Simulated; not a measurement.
# SiO (quintet): one geometry, many settings

Aim: run SiO (quintet) at one geometry under a spread of methods and options, and see what each costs and gives.

The runs use an electronic-structure code, Gaussian basis; the settings change from run to run.

19 further runs of the same task are left out: 8 that didn't finish, 11 set aside as unsound or not needed.

## 1. The system

The geometry is a PBE0/def2-TZVP stationary point (not a proven minimum) of the parent state, kept for this charge and spin.

2 atoms, charge 0, spin multiplicity 5.

Atoms are counted from 1 here; the program's logs count them from 0.

Bond lengths: Si1–O2 1.724 Å.

## 2. CCSD/def2-mTZVP

in.yaml reads:

```yaml
crystal:
  periodic: [false, false, false]
  atoms:
    - {symbol: Si, position_ang: [0.000000, 0.000000, 0.000000]}
    - {symbol: O, position_ang: [0.000000, 0.000000, 1.723500]}
basis:
  gaussian: {orbitals: def2-mTZVP, fitting: {mean_field: def2-universal-jkfit}}
magnetization: {spin_polarized: true, initial_magnetization: 4}
hamiltonian: {xc: {name: PBE0}}
correlation: {method: ccsd, electrons: outside_noble_gas}
scf: {omitted_lower_state_checks: [cluster_reference]}
output: {forces: true}
```

Command:

```sh
dft run in.yaml --threads 1 --pin off --events-out ev --progress --plain --max-ram 2393MiB
```

Output, shortened:

```text
Functional definition: PBE0
  name "PBE0"
  cite "Adamo & Barone, J. Chem. Phys. 110, 6158 (1999) doi:10.1063/1.478522"
  cite "Perdew, Burke & Ernzerhof, Phys. Rev. Lett. 77, 3865 (1996) doi:10.1103/PhysRevLett.77.3865"
  parent pbe
[...]
205 factors; integrals over basis functions are off by at most 8.8e-1 eV
[...]
mean field -9912.88469144 eV, -364.2917932159 hartree, gradient 3.3e-6 eV, S^2 6.005455; 0 other end points of the search recorded, 0 dependent functions left out
6 core orbitals not correlated: weight in the atoms' cores, before any rotation towards them, 1.000 or more for the frozen orbitals, at most 0.000 for the correlated occupied ones
reference -9895.22742555 eV, -363.6429006630 hartree; 7, 3 occupied and 33, 37 virtual orbitals, 205 factors
second order -5.40432644 eV of doubles, -0.23872836 eV of singles
cycle   1  -5.63674278 eV  change   -1.0e-3 eV  update   7.0e-2
[...]
cycle  14  -5.84933511 eV  change    3.6e-7 eV  update   6.1e-7
[...]
Total energy: -9901.07676066 eV, -363.8578597634 hartree
Atom 0 at     0.000000     0.000000     0.000000 Å, force     0.000000     0.000000    -1.215173 eV/Å
Atom 1 at     0.000000     0.000000     1.723500 Å, force     0.000000    -0.000000     1.215173 eV/Å
Dipole moment:    -0.000000    -0.000000    -0.286601 e Å
Checks for a lower state left out: cluster_reference
```

Wall time 1.2 s (1 thread of AMD EPYC 9R45, shared host).

From the report: ⟨S²⟩ of the determinant 6.005 (pure quintet: 6.00); correlation -5.8493 eV; T1 0.015; largest double amplitude 0.04. The orbitals are Kohn-Sham ones, so correlation energy and T1 don't compare with those on Hartree-Fock orbitals.

## 3. BCCD(T) on UHF/cc-pVDZ

in.yaml reads:

```yaml
crystal:
  periodic: [false, false, false]
  atoms:
    - {symbol: Si, position_ang: [0.000000, 0.000000, 0.000000]}
    - {symbol: O, position_ang: [0.000000, 0.000000, 1.723500]}
basis:
  gaussian: {orbitals: cc-pVDZ}
magnetization: {spin_polarized: true, initial_magnetization: 4}
correlation: {method: bccd_t, electrons: all, diis_vectors: 12}
```

Same command.

Output, shortened:

```text
Functional definition: HF
  name "HF"
  cite "Fock, Z. Phys. 61, 126 (1930) doi:10.1007/BF01340294"
  parent pbe
[...]
314 factors; integrals over basis functions are off by at most 6.1e-4 eV
[...]
mean field -9894.74080888 eV, -363.6250178301 hartree, gradient 2.3e-6 eV, S^2 6.013428; 11 other end points of the search recorded, 0 dependent functions left out
determinant -9894.74080888 eV, -363.6250178301 hartree, with singles and doubles -9900.20464946 eV, -363.8258102681 hartree
determinant -9893.00272097 eV, -363.5611442774 hartree, with singles and doubles -9898.16132560 eV, -363.7507195011 hartree
determinant -9892.08411421 eV, -363.5273861017 hartree, with singles and doubles -9897.41256344 eV, -363.7232029991 hartree
determinant -9891.12918118 eV, -363.4922929603 hartree, with singles and doubles -9896.83624588 eV, -363.7020237195 hartree
determinant -9890.79873322 eV, -363.4801492217 hartree, with singles and doubles -9896.50882863 eV, -363.6899913576 hartree
reference -9894.74080888 eV, -363.6250178301 hartree; 13, 9 occupied and 19, 23 virtual orbitals, 314 factors
second order -4.90202286 eV of doubles, -0.00000000 eV of singles
cycle   1  -5.44846308 eV  change    1.5e-2 eV  update   1.3e-2
[...]
cycle   9  -5.44841923 eV  change   -1.5e-6 eV  update   9.7e-6
perturbative correction -0.14174796 eV, -0.0052091415 hartree
Total energy: -9900.33097608 eV, -363.8304526854 hartree
```

Run time: 1.5 s. Hardware: 1 thread of AMD EPYC 9R45, shared host.

From the report: ⟨S²⟩ of the determinant 6.013 (pure quintet: 6.00); correlation -5.5902 eV; largest double amplitude 0.06.

## 4. NEVPT4(SD)(4,5)/def2-SVP

in.yaml reads:

```yaml
crystal:
  periodic: [false, false, false]
  atoms:
    - {symbol: Si, position_ang: [0.000000, 0.000000, 0.000000]}
    - {symbol: O, position_ang: [0.000000, 0.000000, 1.723500]}
basis:
  gaussian: {orbitals: def2-SVP}
magnetization: {spin_polarized: false, initial_magnetization: 4}
correlation: {method: fic_nevpt4_sd, electrons: valence, active_space: {window: {electrons: 4, orbitals: 5}}}
scf: {lower_state_search: light}
```

Same command.

Output, shortened:

```text
Functional definition: HF
  name "HF"
  cite "Fock, Z. Phys. 61, 126 (1930) doi:10.1007/BF01340294"
  parent pbe
[...]
294 factors; integrals over basis functions are off by at most 7.1e-4 eV
[...]
mean field -9890.18925778 eV, -363.4577514123 hartree, gradient 1.6e-6 eV, S^2 6.000000; 6 other end points of the search recorded, 0 dependent functions left out
reference -9890.18925778 eV, -363.4577514123 hartree; 13, 9 occupied and 19, 23 virtual orbitals, 294 factors
state -9890.18925778 eV, -363.4577514123 hartree
state -9890.18925778 eV, -363.4577514123 hartree; corrected -9895.55249580 eV, -363.6548467743 hartree
WARN: 1 active orbitals are nearly empty or full. The corrections depend on them more than the energy does, and are more stable in an active space without them
Total energy: -9895.55249580 eV, -363.6548467743 hartree
```

It took 0.63 s on 1 thread of AMD EPYC 9R45, shared host.

From the report: 2 determinants; active occupations 1.00, 1.00, 1.00, 1.00, 0.00. The report marks this result as in doubt.

## 5. BCCD/aug-cc-pVDZ

in.yaml reads:

```yaml
crystal:
  periodic: [false, false, false]
  atoms:
    - {symbol: Si, position_ang: [0.000000, 0.000000, 0.000000]}
    - {symbol: O, position_ang: [0.000000, 0.000000, 1.723500]}
basis:
  gaussian: {orbitals: aug-cc-pVDZ}
magnetization: {spin_polarized: false, initial_magnetization: 4}
hamiltonian: {xc: {name: PBE}}
correlation: {method: bccd, electrons: valence, diis_vectors: 12}
```

Launched as before.

Output, shortened:

```text
Functional definition: PBE
  name "PBE"
  cite "Perdew, Burke & Ernzerhof, Phys. Rev. Lett. 77, 3865 (1996) doi:10.1103/PhysRevLett.77.3865"
  parent pbe
[...]
499 factors; integrals over basis functions are off by at most 1.1e-3 eV
[...]
mean field -9911.47052851 eV, -364.2398236868 hartree, gradient 1.5e-6 eV, S^2 6.000000; 7 other end points of the search recorded, 0 dependent functions left out
[...]
6 core orbitals not correlated: weight in the atoms' cores, before any rotation towards them, 1.000 or more for the frozen orbitals, at most 0.000 for the correlated occupied ones
reference -9894.27407542 eV, -363.6078656920 hartree; 7, 3 occupied and 37, 41 virtual orbitals, 499 factors
second order -5.60510647 eV of doubles, -0.49925366 eV of singles
cycle   1  -6.08531393 eV  change    8.1e-3 eV  update   9.0e-2
[...]
cycle  12  -6.32456090 eV  change    1.9e-6 eV  update   6.0e-6
Total energy: -9900.59863633 eV, -363.8402890183 hartree
```

Wall time 1.8 s (1 thread of AMD EPYC 9R45, shared host).

From the report: correlation -6.3246 eV; largest double amplitude 0.05.

## 6. CCSDT(Q) on UHF/def2-SVP

in.yaml reads:

```yaml
crystal:
  periodic: [false, false, false]
  atoms:
    - {symbol: Si, position_ang: [0.000000, 0.000000, 0.000000]}
    - {symbol: O, position_ang: [0.000000, 0.000000, 1.723500]}
basis:
  gaussian: {orbitals: def2-SVP}
magnetization: {spin_polarized: true, initial_magnetization: 4}
correlation: {method: ccsdt_q, electrons: outside_noble_gas}
scf: {lower_state_search: off}
output: {forces: true}
```

Same command.

Output, shortened:

```text
Functional definition: HF
  name "HF"
  cite "Fock, Z. Phys. 61, 126 (1930) doi:10.1007/BF01340294"
  parent pbe
[...]
469 factors; integrals over basis functions are off by at most 1.2e-7 eV
[...]
mean field -9890.35287713 eV, -363.4637643125 hartree, gradient 3.0e-6 eV, S^2 6.012095; 0 other end points of the search recorded, 0 dependent functions left out
6 core orbitals not correlated: weight in the atoms' cores, before any rotation towards them, 1.000 or more for the frozen orbitals, at most 0.000 for the correlated occupied ones
reference -9890.35287713 eV, -363.4637643125 hartree; 7, 3 occupied and 19, 23 virtual orbitals, 469 factors
second order -4.65885786 eV of doubles, -0.00000000 eV of singles
cycle   1  -4.98398162 eV  change   -3.3e-1 eV  update   7.0e-2
[...]
cycle  19  -5.35150356 eV  change   -2.6e-8 eV  update   6.7e-7
perturbative correction -0.01124875 eV, -0.0004133839 hartree
[...]
Total energy: -9895.71562944 eV, -363.6608418248 hartree
Atom 0 at     0.000000     0.000000     0.000000 Å, force    -0.000000     0.000000    -1.904773 eV/Å
Atom 1 at     0.000000     0.000000     1.723500 Å, force     0.000000    -0.000000     1.904773 eV/Å
Dipole moment:     0.000000    -0.000000    -0.266958 e Å
Checks for a lower state left out: starts, cluster_reference, orbital_swaps, neighbouring_geometries, increment
```

Run time: 20 s. Hardware: 1 thread of AMD EPYC 9R45, shared host; peak memory 0.43 GiB.

From the report: ⟨S²⟩ of the determinant 6.012 (pure quintet: 6.00); correlation -5.3628 eV; T1 0.026; largest double amplitude 0.05.

## 7. The runs in one table

 † marks a result that the program doubts.

```tsv
level	correlated	functions	energy (eV)	time
CCSD/def2-mTZVP (on PBE0 orbitals)	outside noble gas	46	-9901.0768	1.2 s
BCCD(T) on UHF/cc-pVDZ	all	32	-9900.3310	1.5 s
NEVPT4(SD)(4,5)/def2-SVP †	valence	32	-9895.5525	0.63 s
BCCD/aug-cc-pVDZ (on PBE orbitals)	valence	50	-9900.5986	1.8 s
CCSDT(Q) on UHF/def2-SVP	outside noble gas	32	-9895.7156	20 s
```

## 8. Outcome

```
quantity                               value
    runs                                   5
quickest  NEVPT4(SD)(4,5)/def2-SVP †, 0.63 s
 slowest      CCSDT(Q) on UHF/def2-SVP, 20 s
```

What this shows: Total energies in different bases, with other cores or another treatment of relativity can't be set against each other. CCSDT(Q) on UHF/def2-SVP took 31 times as long as NEVPT4(SD)(4,5)/def2-SVP †; the jobs differ in more than the method.
